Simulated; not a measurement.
According to LDA (plane waves, PAW), Te in the trigonal Se type structure (P3_121) relaxes to a = 4.278 Å, c = 5.927 Å.

Electronic character: no gap, with almost no states at the Fermi level (zero-gap or semimetallic).

The bulk modulus is 36.6 GPa.

Measured, for comparison: gap (eV) 0.33 [compiled measured gap; temperature not stated; as given in Manish Kothakonda, Aaron D. Kaplan, Eric B. Isaacs et al., ACS Materials Au (2022), arXiv:2208.02841] against 0.00 (no spin–orbit coupling); V (Å³/atom) 33.30 [static lattice; 0 K; as given in K. Lejaeghere, V. Van Speybroeck, G. Van Oost et al., Critical reviews in solid state and materials sciences (2013), arXiv:1204.2733] against 31.32; B₀ (GPa) 19.0 [temperature not stated; as given in Seho Yi, Zhili Zhu, Xiaolin Cai et al., Inorganic Chemistry (2018), arXiv:1712.00894] against 36.6. The calculation is for a static lattice.

The LDA relaxation kept the symmetry of its start. A crystal of weakly bound chains computed without a dispersion correction: the cell and the soft elastic constants depend strongly on that. Spin–orbit coupling is left out wherever it is not named.

Potentials: the later of the program's two PAW sets.
